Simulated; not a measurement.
System: 1T (CdI2-type) ZrS2. Method: LDA (PAW).

Run with plane-wave cutoff 520 eV, 12×12×6 k mesh (along the axes of the cell as run), Fermi–Dirac smearing 0.01 eV, scalar-relativistic PAW data made under PBE.

Computed at the level's own relaxed cell.

Question: Give the computed bulk modulus B0, volume per atom, smallest direct gap on the k points sampled and lattice constant a.

Answer: 
- bulk modulus B0 = 33.8 GPa
- volume per atom = 21.09 Å³/atom
- smallest direct gap on the k points sampled = 1.30 eV
- lattice constant a = 3.595 Å

Measured, for comparison: lattice constant a 3.662 Å (temperature not stated, not corrected to a static lattice; as tabulated in Björkman (2014), arXiv:1406.2436). Computed (rounded) less measured: lattice constant a -1.8 %. A static lattice is as a rule a little smaller and stiffer than an uncorrected measurement, which narrows the difference in the lattice constant a and would widen misses of the other sign.

Note: the bulk modulus comes from volumes at which shape and atoms were relaxed.

Spin–orbit coupling is not included.

Static lattice: no zero-point or thermal effects.
